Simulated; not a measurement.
# Antifluorite Mg₂Si

These are r²SCAN (PAW) values and carry that method's errors.

Run with plane-wave cutoff 560 eV, 10×10×10 k mesh, Fermi–Dirac smearing 0.01 eV, scalar-relativistic PAW data made under PBE.

Cell (relaxed at this level):

Space group Fm-3m (No. 225); a = b = c = 6.338 Å, α = β = γ = 90.00°

| atom | site | symmetry | x | y | z |
|---|---|---|---|---|---|
| Mg | 8c | -43m | 0.2500 | 0.2500 | 0.2500 |
| Si | 4a | m-3m | 0.0000 | 0.0000 | 0.0000 |
(The calculation used a cell of 3 atoms; values per cell refer to that cell.)

```
Property                                                  Value
-------------------------------------------  ------------------
bulk modulus B0                                        58.1 GPa
band gap                                     0.45 eV (indirect)
smallest direct gap on the k points sampled             2.48 eV
direct gap at Γ                                         2.50 eV
pressure derivative B′ of the bulk modulus                  4.0
```

Measured, for comparison: band gap 0.77 eV (temperature not stated, not corrected to a static lattice, indirect, Γ–X; as tabulated in Ryu et al. (2019), arXiv:1905.06140); bulk modulus 55 GPa (temperature not stated, not corrected to a static lattice, our sources range from 47.0 to 55.0; as tabulated in Råsander and Moram (2015), arXiv:1505.02379). Computed (rounded) less measured: band gap -0.32 eV, bulk modulus not scored (sources differ). A static lattice is as a rule a little smaller and stiffer than an uncorrected measurement, which can account for part of this.

Computed values are for the static lattice.

It cost very roughly 60 core-seconds of CPU time.

The program is an electronic-structure code.
